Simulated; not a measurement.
With DFT-PBEsol with PAW potentials, ScCuO₂ in the trigonal phase (R-3m; Sc on 3b, Cu on 3a, O on 6c) relaxes to a = 3.202 Å, c = 16.933 Å. Sc has 6 nearest neighbours from 2.11 Å (octahedral); Cu has 2 nearest neighbours from 1.81 Å (linear). Against the elements it lies at -2.38 eV/atom, with no fitted shifts.

The Kohn–Sham gap is 2.19 eV (direct). The valence maximum lies at L and the conduction minimum at L (3 equivalent valleys). The screened hybrid HSE06 puts the gap at 3.59 eV. The electron mass is 0.32, 0.95, 2.0 mₑ (principal values).

The bulk modulus is 141 GPa.

Measured, for comparison: gap (eV) 3.93 [optical gap; temperature not stated; as given in Xiaoming Wang, Weiwei Meng, Yanfa Yan, Journal of Applied Physics (2017), arXiv:1706.03877] against 2.19; HSE06 3.59. The calculation is for a static lattice.

The first step of the workflow began from a Materials Project structure, measured or hypothetical; the Crystallography Open Database files this formula in space group No. 166, but the cells were not matched. Whether it is the stable phase at ambient conditions was not checked. The PBEsol relaxation kept the symmetry of its start; its stability against distortions is not shown here. No spin polarisation was allowed. No Hubbard U is applied. The references are the lowest solids computed at this level, not always the standard phases (solids in place of the gases).

Potentials: the later of the program's two PAW sets.
